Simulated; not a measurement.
According to PBE (plane waves, PAW), SnTe in the rock salt structure (Fm-3m) relaxes to a = 6.409 Å. Sn has 6 nearest neighbours from 3.20 Å (octahedral); Te has 6 nearest neighbours from 3.20 Å (octahedral). Against the elements it lies at -0.29 eV/atom, with no fitted shifts.

The Kohn–Sham gap is 0.05 eV (direct). The valence maximum lies at L and the conduction minimum at L (4 equivalent valleys). HSE06 on the same cell gives 0.30 eV.

The bulk modulus is 40.2 GPa.

Measured, for comparison: gap (eV) 0.30 [bulk gap, ARPES or transport; 0 K or low temperature; 4 K; as given in Yoichi Ando, Journal of the Physical Society of Japan (2013), arXiv:1304.5693] against 0.05 (no spin–orbit coupling); HSE06 0.30; a (Å) 6.316 [room temperature; as given in Ayanesh Maiti, Ankita Singh, Kartik K. Iyer et al., Applied Physics Letters (2022), arXiv:2109.01420] against 6.409; B₀ (GPa) 37.8 [temperature not stated; as given in Cormac Toher, Corey Oses, Jose J. Plata et al., Physical Review Materials (2017), arXiv:1611.05714] against 40.2. The calculation is for a static lattice.

The cell was relaxed with PBE under the symmetry of its start. The references are the lowest solids computed at this level, not always the standard phases. Spin–orbit coupling is left out wherever it is not named.

Potentials: the later of the program's two PAW sets.
